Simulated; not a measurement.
**CHSi (doublet): B3LYP, CAM-B3LYP, wB97M-V over a scan of the scale of all distances, 6-31G**

Aim: run CHSi (doublet) with these functionals over a scan of the scale of all distances, and hold them against the top wave-function level at the same points.

Method: 6-31G, all electrons in the functionals; program: unnamed code, Gaussian basis.

To be run: B3LYP, CAM-B3LYP, wB97M-V, at 0.871; 1.000; 1.101; 1.312; 1.516; 1.747; 1.987; 2.447.

24 further runs of the same task are left out: 2 for a known fault of the program, 18 that didn't finish, 4 set aside as unsound or not needed.

## (1) The geometry

The geometry derives from a PBE0/def2-TZVP stationary point (not a proven minimum). All distances are scaled together.

3 atoms, charge 0, spin multiplicity 2.

Atoms are counted from 1 here; the program's logs count them from 0.

Bond lengths: Si1–C2 1.726 Å, Si1–H3 1.500 Å. Angles: C2–Si1–H3 180.0°.

No dispersion term is added; wB97M-V holds VV10 nonlocal correlation. B3LYP takes the VWN-RPA correlation.

The geometry shown and the zero of energy belong to the point 1.000. The yardstick, FCI, and other wave-function levels (R restricted, U unrestricted, valence and pair active spaces) come from earlier runs.

## (2) B3LYP, 0.871

Contents of in.yaml:

```yaml
crystal:
  periodic: [false, false, false]
  atoms:
    - {symbol: Si, position_ang: [0.000000, 0.000000, 0.065829]}
    - {symbol: C, position_ang: [0.000000, 0.000000, -1.437752]}
    - {symbol: H, position_ang: [0.000000, 0.000000, 1.371923]}
basis:
  gaussian: {orbitals: 6-31G}
magnetization: {spin_polarized: true, initial_magnetization: 1}
hamiltonian: {xc: {name: B3LYP}}
```

Run with:

```console
$ dft run in.yaml --threads 1 --pin off --events-out ev --progress --plain --max-ram 2393MiB
```

Output, shortened:

```text
Functional definition: B3LYP
  name "B3LYP"
  cite "Stephens, Devlin, Chabalowski & Frisch, J. Phys. Chem. 98, 11623 (1994) doi:10.1021/j100096a001"
  cite "Becke, Phys. Rev. A 38, 3098 (1988) doi:10.1103/PhysRevA.38.3098"
  cite "Lee, Yang & Parr, Phys. Rev. B 37, 785 (1988) doi:10.1103/PhysRevB.37.785"
  cite "Vosko, Wilk & Nusair, Can. J. Phys. 58, 1200 (1980) doi:10.1139/p80-159"
[...]
299 factors; integrals over basis functions are off by at most 1.1e-4 eV
[...]
mean field -8921.94326338 eV, -327.8753674189 hartree, gradient 1.4e-5 eV, S^2 0.806314; 3 other end points of the search recorded, 0 dependent functions left out
reference -8921.94344432 eV, -327.8753740682 hartree; 11, 10 occupied and 13, 14 virtual orbitals, 299 factors
Total energy: -8921.94344432 eV, -327.8753740682 hartree
```

It took 1.8 s on 1 thread of Arm Neoverse V1, shared host.

From the report: ⟨S²⟩ of the determinant 0.806 (pure doublet: 0.75).

## (3) B3LYP, 1.000

Contents of in.yaml:

```yaml
crystal:
  periodic: [false, false, false]
  atoms:
    - {symbol: Si, position_ang: [0.000000, 0.000000, 0.075579]}
    - {symbol: C, position_ang: [0.000000, 0.000000, -1.650691]}
    - {symbol: H, position_ang: [0.000000, 0.000000, 1.575112]}
basis:
  gaussian: {orbitals: 6-31G}
magnetization: {spin_polarized: true, initial_magnetization: 1}
hamiltonian: {xc: {name: B3LYP}}
```

Same command.

Output, shortened:

```text
Functional definition: B3LYP
  name "B3LYP"
  cite "Stephens, Devlin, Chabalowski & Frisch, J. Phys. Chem. 98, 11623 (1994) doi:10.1021/j100096a001"
  cite "Becke, Phys. Rev. A 38, 3098 (1988) doi:10.1103/PhysRevA.38.3098"
  cite "Lee, Yang & Parr, Phys. Rev. B 37, 785 (1988) doi:10.1103/PhysRevB.37.785"
  cite "Vosko, Wilk & Nusair, Can. J. Phys. 58, 1200 (1980) doi:10.1139/p80-159"
[...]
299 factors; integrals over basis functions are off by at most 1.6e-4 eV
[...]
mean field -8923.15995129 eV, -327.9200798748 hartree, gradient 1.1e-5 eV, S^2 0.751762; 4 other end points of the search recorded, 0 dependent functions left out
reference -8923.16013464 eV, -327.9200866128 hartree; 11, 10 occupied and 13, 14 virtual orbitals, 299 factors
Total energy: -8923.16013464 eV, -327.9200866128 hartree
```

Run time: 1.3 s. Hardware: 1 thread of Arm Neoverse V1, shared host.

From the report: ⟨S²⟩ of the determinant 0.752 (pure doublet: 0.75).

## (4) B3LYP, 1.101

Contents of in.yaml:

```yaml
crystal:
  periodic: [false, false, false]
  atoms:
    - {symbol: Si, position_ang: [0.000000, 0.000000, 0.083212]}
    - {symbol: C, position_ang: [0.000000, 0.000000, -1.817411]}
    - {symbol: H, position_ang: [0.000000, 0.000000, 1.734198]}
basis:
  gaussian: {orbitals: 6-31G}
magnetization: {spin_polarized: true, initial_magnetization: 1}
hamiltonian: {xc: {name: B3LYP}}
```

Same command.

Output, shortened:

```text
Functional definition: B3LYP
  name "B3LYP"
  cite "Stephens, Devlin, Chabalowski & Frisch, J. Phys. Chem. 98, 11623 (1994) doi:10.1021/j100096a001"
  cite "Becke, Phys. Rev. A 38, 3098 (1988) doi:10.1103/PhysRevA.38.3098"
  cite "Lee, Yang & Parr, Phys. Rev. B 37, 785 (1988) doi:10.1103/PhysRevB.37.785"
  cite "Vosko, Wilk & Nusair, Can. J. Phys. 58, 1200 (1980) doi:10.1139/p80-159"
[...]
299 factors; integrals over basis functions are off by at most 1.8e-4 eV
[...]
mean field -8922.95095455 eV, -327.9123993865 hartree, gradient 2.8e-6 eV, S^2 0.767060; 7 other end points of the search recorded, 0 dependent functions left out
reference -8922.95113648 eV, -327.9124060720 hartree; 11, 10 occupied and 13, 14 virtual orbitals, 299 factors
Total energy: -8922.95113648 eV, -327.9124060720 hartree
```

It took 1.5 s on 1 thread of Arm Neoverse V1, shared host.

From the report: ⟨S²⟩ of the determinant 0.767 (pure doublet: 0.75).

From 1.000: +4.8 kcal/mol.

## (5) B3LYP, 1.312

Contents of in.yaml:

```yaml
crystal:
  periodic: [false, false, false]
  atoms:
    - {symbol: Si, position_ang: [0.000000, 0.000000, 0.099160]}
    - {symbol: C, position_ang: [0.000000, 0.000000, -2.165707]}
    - {symbol: H, position_ang: [0.000000, 0.000000, 2.066547]}
basis:
  gaussian: {orbitals: 6-31G}
magnetization: {spin_polarized: true, initial_magnetization: 1}
hamiltonian: {xc: {name: B3LYP}}
```

Same command.

Output, shortened:

```text
Functional definition: B3LYP
  name "B3LYP"
  cite "Stephens, Devlin, Chabalowski & Frisch, J. Phys. Chem. 98, 11623 (1994) doi:10.1021/j100096a001"
  cite "Becke, Phys. Rev. A 38, 3098 (1988) doi:10.1103/PhysRevA.38.3098"
  cite "Lee, Yang & Parr, Phys. Rev. B 37, 785 (1988) doi:10.1103/PhysRevB.37.785"
  cite "Vosko, Wilk & Nusair, Can. J. Phys. 58, 1200 (1980) doi:10.1139/p80-159"
[...]
299 factors; integrals over basis functions are off by at most 1.8e-4 eV
[...]
mean field -8921.26953805 eV, -327.8506084696 hartree, gradient 2.0e-5 eV, S^2 1.391813; 12 other end points of the search recorded, 0 dependent functions left out
reference -8921.26972739 eV, -327.8506154276 hartree; 11, 10 occupied and 13, 14 virtual orbitals, 299 factors
Total energy: -8921.26972739 eV, -327.8506154276 hartree
```

Run time: 4.4 s. Hardware: 1 thread of Arm Neoverse V1, shared host.

From the report: ⟨S²⟩ of the determinant 1.392 (pure doublet: 0.75). The determinant is far from a pure spin state, so its energy mixes those of several spin states (harmless only where they are near-degenerate, as at dissociation).

From 1.000: +43.6 kcal/mol.

## (6) B3LYP, 1.516

Contents of in.yaml:

```yaml
crystal:
  periodic: [false, false, false]
  atoms:
    - {symbol: Si, position_ang: [0.000000, 0.000000, 0.114578]}
    - {symbol: C, position_ang: [0.000000, 0.000000, -2.502448]}
    - {symbol: H, position_ang: [0.000000, 0.000000, 2.387870]}
basis:
  gaussian: {orbitals: 6-31G}
magnetization: {spin_polarized: true, initial_magnetization: 1}
hamiltonian: {xc: {name: B3LYP}}
```

The command is unchanged.

Output, shortened:

```text
Functional definition: B3LYP
  name "B3LYP"
  cite "Stephens, Devlin, Chabalowski & Frisch, J. Phys. Chem. 98, 11623 (1994) doi:10.1021/j100096a001"
  cite "Becke, Phys. Rev. A 38, 3098 (1988) doi:10.1103/PhysRevA.38.3098"
  cite "Lee, Yang & Parr, Phys. Rev. B 37, 785 (1988) doi:10.1103/PhysRevB.37.785"
  cite "Vosko, Wilk & Nusair, Can. J. Phys. 58, 1200 (1980) doi:10.1139/p80-159"
[...]
299 factors; integrals over basis functions are off by at most 1.7e-4 eV
[...]
mean field -8919.84299663 eV, -327.7981840394 hartree, gradient 3.1e-5 eV, S^2 1.792244; 12 other end points of the search recorded, 0 dependent functions left out
reference -8919.84319373 eV, -327.7981912827 hartree; 11, 10 occupied and 13, 14 virtual orbitals, 299 factors
Total energy: -8919.84319373 eV, -327.7981912827 hartree
```

Wall time 3.9 s (1 thread of Arm Neoverse V1, shared host).

From the report: ⟨S²⟩ of the determinant 1.792 (pure doublet: 0.75). The determinant is far from a pure spin state, so its energy mixes those of several spin states (harmless only where they are near-degenerate, as at dissociation).

From 1.000: +76.5 kcal/mol.

## (7) B3LYP, 1.747

Contents of in.yaml:

```yaml
crystal:
  periodic: [false, false, false]
  atoms:
    - {symbol: Si, position_ang: [0.000000, 0.000000, 0.132037]}
    - {symbol: C, position_ang: [0.000000, 0.000000, -2.883757]}
    - {symbol: H, position_ang: [0.000000, 0.000000, 2.751721]}
basis:
  gaussian: {orbitals: 6-31G}
magnetization: {spin_polarized: true, initial_magnetization: 1}
hamiltonian: {xc: {name: B3LYP}}
```

Launched as before.

Output, shortened:

```text
Functional definition: B3LYP
  name "B3LYP"
  cite "Stephens, Devlin, Chabalowski & Frisch, J. Phys. Chem. 98, 11623 (1994) doi:10.1021/j100096a001"
  cite "Becke, Phys. Rev. A 38, 3098 (1988) doi:10.1103/PhysRevA.38.3098"
  cite "Lee, Yang & Parr, Phys. Rev. B 37, 785 (1988) doi:10.1103/PhysRevB.37.785"
  cite "Vosko, Wilk & Nusair, Can. J. Phys. 58, 1200 (1980) doi:10.1139/p80-159"
[...]
299 factors; integrals over basis functions are off by at most 1.3e-4 eV
[...]
mean field -8918.71959859 eV, -327.7568999231 hartree, gradient 1.5e-6 eV, S^2 2.113407; 33 other end points of the search recorded, 0 dependent functions left out
reference -8918.71980679 eV, -327.7569075742 hartree; 11, 10 occupied and 13, 14 virtual orbitals, 299 factors
Total energy: -8918.71980679 eV, -327.7569075742 hartree
```

Wall time 16 s (1 thread of Arm Neoverse V1, shared host).

From the report: ⟨S²⟩ of the determinant 2.113 (pure doublet: 0.75). The determinant is far from a pure spin state, so its energy mixes those of several spin states (harmless only where they are near-degenerate, as at dissociation).

From 1.000: +102.4 kcal/mol.

## (8) B3LYP, 1.987

Contents of in.yaml:

```yaml
crystal:
  periodic: [false, false, false]
  atoms:
    - {symbol: Si, position_ang: [0.000000, 0.000000, 0.150175]}
    - {symbol: C, position_ang: [0.000000, 0.000000, -3.279923]}
    - {symbol: H, position_ang: [0.000000, 0.000000, 3.129748]}
basis:
  gaussian: {orbitals: 6-31G}
magnetization: {spin_polarized: true, initial_magnetization: 1}
hamiltonian: {xc: {name: B3LYP}}
```

Same command.

Output, shortened:

```text
Functional definition: B3LYP
  name "B3LYP"
  cite "Stephens, Devlin, Chabalowski & Frisch, J. Phys. Chem. 98, 11623 (1994) doi:10.1021/j100096a001"
  cite "Becke, Phys. Rev. A 38, 3098 (1988) doi:10.1103/PhysRevA.38.3098"
  cite "Lee, Yang & Parr, Phys. Rev. B 37, 785 (1988) doi:10.1103/PhysRevB.37.785"
  cite "Vosko, Wilk & Nusair, Can. J. Phys. 58, 1200 (1980) doi:10.1139/p80-159"
[...]
299 factors; integrals over basis functions are off by at most 2.1e-4 eV
[...]
mean field -8918.12810841 eV, -327.7351630598 hartree, gradient 3.0e-6 eV, S^2 2.290698; 36 other end points of the search recorded, 0 dependent functions left out
reference -8918.12833178 eV, -327.7351712685 hartree; 11, 10 occupied and 13, 14 virtual orbitals, 299 factors
Total energy: -8918.12833178 eV, -327.7351712685 hartree
```

Wall time 18 s (1 thread of Arm Neoverse V1, shared host).

From the report: ⟨S²⟩ of the determinant 2.291 (pure doublet: 0.75). The determinant is far from a pure spin state, so its energy mixes those of several spin states (harmless only where they are near-degenerate, as at dissociation).

From 1.000: +116.0 kcal/mol.

## (9) B3LYP, 2.447

Contents of in.yaml:

```yaml
crystal:
  periodic: [false, false, false]
  atoms:
    - {symbol: Si, position_ang: [0.000000, 0.000000, -0.184942]}
    - {symbol: C, position_ang: [0.000000, 0.000000, 4.039241]}
    - {symbol: H, position_ang: [0.000000, 0.000000, -3.854299]}
basis:
  gaussian: {orbitals: 6-31G}
magnetization: {spin_polarized: true, initial_magnetization: 1}
hamiltonian: {xc: {name: B3LYP}}
```

The command is unchanged.

Output, shortened:

```text
Functional definition: B3LYP
  name "B3LYP"
  cite "Stephens, Devlin, Chabalowski & Frisch, J. Phys. Chem. 98, 11623 (1994) doi:10.1021/j100096a001"
  cite "Becke, Phys. Rev. A 38, 3098 (1988) doi:10.1103/PhysRevA.38.3098"
  cite "Lee, Yang & Parr, Phys. Rev. B 37, 785 (1988) doi:10.1103/PhysRevB.37.785"
  cite "Vosko, Wilk & Nusair, Can. J. Phys. 58, 1200 (1980) doi:10.1139/p80-159"
[...]
300 factors; integrals over basis functions are off by at most 1.9e-4 eV
[...]
mean field -8917.66711324 eV, -327.7182217999 hartree, gradient 4.2e-6 eV, S^2 2.637594; 38 other end points of the search recorded, 0 dependent functions left out
reference -8917.66736951 eV, -327.7182312174 hartree; 11, 10 occupied and 13, 14 virtual orbitals, 300 factors
Total energy: -8917.66736951 eV, -327.7182312174 hartree
```

Wall time 28 s (1 thread of Arm Neoverse V1, shared host).

From the report: ⟨S²⟩ of the determinant 2.638 (pure doublet: 0.75). The determinant is far from a pure spin state, so its energy mixes those of several spin states (harmless only where they are near-degenerate, as at dissociation).

From 1.000: +126.7 kcal/mol.

## (10) CAM-B3LYP, 0.871

Contents of in.yaml:

```yaml
crystal:
  periodic: [false, false, false]
  atoms:
    - {symbol: Si, position_ang: [0.000000, 0.000000, 0.065829]}
    - {symbol: C, position_ang: [0.000000, 0.000000, -1.437752]}
    - {symbol: H, position_ang: [0.000000, 0.000000, 1.371923]}
basis:
  gaussian: {orbitals: 6-31G}
magnetization: {spin_polarized: true, initial_magnetization: 1}
hamiltonian: {xc: {name: CAM-B3LYP}}
```

Launched as before.

Output, shortened:

```text
Functional definition: CAM-B3LYP
  name "CAM-B3LYP"
  cite "Yanai, Tew & Handy, Chem. Phys. Lett. 393, 51 (2004) doi:10.1016/j.cplett.2004.06.011"
  cite "Iikura, Tsuneda, Yanai & Hirao, J. Chem. Phys. 115, 3540 (2001) doi:10.1063/1.1383587"
  cite "Becke, Phys. Rev. A 38, 3098 (1988) doi:10.1103/PhysRevA.38.3098"
  cite "Lee, Yang & Parr, Phys. Rev. B 37, 785 (1988) doi:10.1103/PhysRevB.37.785"
[...]
299 factors; integrals over basis functions are off by at most 1.1e-4 eV
126 factors; integrals over basis functions are off by at most 4.6e-6 eV
[...]
mean field -8920.68728927 eV, -327.8292112217 hartree, gradient 2.2e-5 eV, S^2 0.831996; 2 other end points of the search recorded, 0 dependent functions left out
reference -8920.68737736 eV, -327.8292144590 hartree; 11, 10 occupied and 13, 14 virtual orbitals, 299 factors
Total energy: -8920.68737736 eV, -327.8292144590 hartree
```

Wall time 1.8 s (1 thread of Arm Neoverse V1, shared host).

From the report: ⟨S²⟩ of the determinant 0.832 (pure doublet: 0.75).

## (11) CAM-B3LYP, 1.000

Contents of in.yaml:

```yaml
crystal:
  periodic: [false, false, false]
  atoms:
    - {symbol: Si, position_ang: [0.000000, 0.000000, 0.075579]}
    - {symbol: C, position_ang: [0.000000, 0.000000, -1.650691]}
    - {symbol: H, position_ang: [0.000000, 0.000000, 1.575112]}
basis:
  gaussian: {orbitals: 6-31G}
magnetization: {spin_polarized: true, initial_magnetization: 1}
hamiltonian: {xc: {name: CAM-B3LYP}}
```

The command is unchanged.

Output, shortened:

```text
Functional definition: CAM-B3LYP
  name "CAM-B3LYP"
  cite "Yanai, Tew & Handy, Chem. Phys. Lett. 393, 51 (2004) doi:10.1016/j.cplett.2004.06.011"
  cite "Iikura, Tsuneda, Yanai & Hirao, J. Chem. Phys. 115, 3540 (2001) doi:10.1063/1.1383587"
  cite "Becke, Phys. Rev. A 38, 3098 (1988) doi:10.1103/PhysRevA.38.3098"
  cite "Lee, Yang & Parr, Phys. Rev. B 37, 785 (1988) doi:10.1103/PhysRevB.37.785"
[...]
299 factors; integrals over basis functions are off by at most 1.6e-4 eV
126 factors; integrals over basis functions are off by at most 5.5e-6 eV
[...]
mean field -8921.68698711 eV, -327.8659494397 hartree, gradient 7.4e-6 eV, S^2 0.752834; 3 other end points of the search recorded, 0 dependent functions left out
reference -8921.68707648 eV, -327.8659527240 hartree; 11, 10 occupied and 13, 14 virtual orbitals, 299 factors
Total energy: -8921.68707648 eV, -327.8659527240 hartree
```

It took 1.6 s on 1 thread of Arm Neoverse V1, shared host.

From the report: ⟨S²⟩ of the determinant 0.753 (pure doublet: 0.75).

## (12) CAM-B3LYP, 1.101

Contents of in.yaml:

```yaml
crystal:
  periodic: [false, false, false]
  atoms:
    - {symbol: Si, position_ang: [0.000000, 0.000000, 0.083212]}
    - {symbol: C, position_ang: [0.000000, 0.000000, -1.817411]}
    - {symbol: H, position_ang: [0.000000, 0.000000, 1.734198]}
basis:
  gaussian: {orbitals: 6-31G}
magnetization: {spin_polarized: true, initial_magnetization: 1}
hamiltonian: {xc: {name: CAM-B3LYP}}
```

The command is unchanged.

Output, shortened:

```text
Functional definition: CAM-B3LYP
  name "CAM-B3LYP"
  cite "Yanai, Tew & Handy, Chem. Phys. Lett. 393, 51 (2004) doi:10.1016/j.cplett.2004.06.011"
  cite "Iikura, Tsuneda, Yanai & Hirao, J. Chem. Phys. 115, 3540 (2001) doi:10.1063/1.1383587"
  cite "Becke, Phys. Rev. A 38, 3098 (1988) doi:10.1103/PhysRevA.38.3098"
  cite "Lee, Yang & Parr, Phys. Rev. B 37, 785 (1988) doi:10.1103/PhysRevB.37.785"
[...]
299 factors; integrals over basis functions are off by at most 1.8e-4 eV
126 factors; integrals over basis functions are off by at most 5.1e-6 eV
[...]
mean field -8921.36281349 eV, -327.8540362788 hartree, gradient 2.3e-5 eV, S^2 0.903303; 3 other end points of the search recorded, 0 dependent functions left out
reference -8921.36290255 eV, -327.8540395519 hartree; 11, 10 occupied and 13, 14 virtual orbitals, 299 factors
Total energy: -8921.36290255 eV, -327.8540395519 hartree
```

It took 1.6 s on 1 thread of Arm Neoverse V1, shared host.

From the report: ⟨S²⟩ of the determinant 0.903 (pure doublet: 0.75).

From 1.000: +7.5 kcal/mol.

## (13) CAM-B3LYP, 1.312

Contents of in.yaml:

```yaml
crystal:
  periodic: [false, false, false]
  atoms:
    - {symbol: Si, position_ang: [0.000000, 0.000000, 0.099160]}
    - {symbol: C, position_ang: [0.000000, 0.000000, -2.165707]}
    - {symbol: H, position_ang: [0.000000, 0.000000, 2.066547]}
basis:
  gaussian: {orbitals: 6-31G}
magnetization: {spin_polarized: true, initial_magnetization: 1}
hamiltonian: {xc: {name: CAM-B3LYP}}
```

Launched as before.

Output, shortened:

```text
Functional definition: CAM-B3LYP
  name "CAM-B3LYP"
  cite "Yanai, Tew & Handy, Chem. Phys. Lett. 393, 51 (2004) doi:10.1016/j.cplett.2004.06.011"
  cite "Iikura, Tsuneda, Yanai & Hirao, J. Chem. Phys. 115, 3540 (2001) doi:10.1063/1.1383587"
  cite "Becke, Phys. Rev. A 38, 3098 (1988) doi:10.1103/PhysRevA.38.3098"
  cite "Lee, Yang & Parr, Phys. Rev. B 37, 785 (1988) doi:10.1103/PhysRevB.37.785"
[...]
299 factors; integrals over basis functions are off by at most 1.8e-4 eV
126 factors; integrals over basis functions are off by at most 7.0e-6 eV
[...]
mean field -8919.73907939 eV, -327.7943651512 hartree, gradient 3.1e-5 eV, S^2 1.618435; 8 other end points of the search recorded, 0 dependent functions left out
reference -8919.73917157 eV, -327.7943685390 hartree; 11, 10 occupied and 13, 14 virtual orbitals, 299 factors
Total energy: -8919.73917157 eV, -327.7943685390 hartree
```

It took 3.7 s on 1 thread of Arm Neoverse V1, shared host.

From the report: ⟨S²⟩ of the determinant 1.618 (pure doublet: 0.75). The determinant is far from a pure spin state, so its energy mixes those of several spin states (harmless only where they are near-degenerate, as at dissociation).

From 1.000: +44.9 kcal/mol.

## (14) CAM-B3LYP, 1.516

Contents of in.yaml:

```yaml
crystal:
  periodic: [false, false, false]
  atoms:
    - {symbol: Si, position_ang: [0.000000, 0.000000, 0.114578]}
    - {symbol: C, position_ang: [0.000000, 0.000000, -2.502448]}
    - {symbol: H, position_ang: [0.000000, 0.000000, 2.387870]}
basis:
  gaussian: {orbitals: 6-31G}
magnetization: {spin_polarized: true, initial_magnetization: 1}
hamiltonian: {xc: {name: CAM-B3LYP}}
```

The command is unchanged.

Output, shortened:

```text
Functional definition: CAM-B3LYP
  name "CAM-B3LYP"
  cite "Yanai, Tew & Handy, Chem. Phys. Lett. 393, 51 (2004) doi:10.1016/j.cplett.2004.06.011"
  cite "Iikura, Tsuneda, Yanai & Hirao, J. Chem. Phys. 115, 3540 (2001) doi:10.1063/1.1383587"
  cite "Becke, Phys. Rev. A 38, 3098 (1988) doi:10.1103/PhysRevA.38.3098"
  cite "Lee, Yang & Parr, Phys. Rev. B 37, 785 (1988) doi:10.1103/PhysRevB.37.785"
[...]
299 factors; integrals over basis functions are off by at most 1.7e-4 eV
126 factors; integrals over basis functions are off by at most 1.0e-5 eV
[...]
mean field -8918.38139837 eV, -327.7444712942 hartree, gradient 2.5e-5 eV, S^2 1.947335; 17 other end points of the search recorded, 0 dependent functions left out
reference -8918.38149407 eV, -327.7444748109 hartree; 11, 10 occupied and 13, 14 virtual orbitals, 299 factors
Total energy: -8918.38149407 eV, -327.7444748109 hartree
```

Wall time 8.5 s (1 thread of Arm Neoverse V1, shared host).

From the report: ⟨S²⟩ of the determinant 1.947 (pure doublet: 0.75). The determinant is far from a pure spin state, so its energy mixes those of several spin states (harmless only where they are near-degenerate, as at dissociation).

From 1.000: +76.2 kcal/mol.

(Continued in part 2 of 3.)
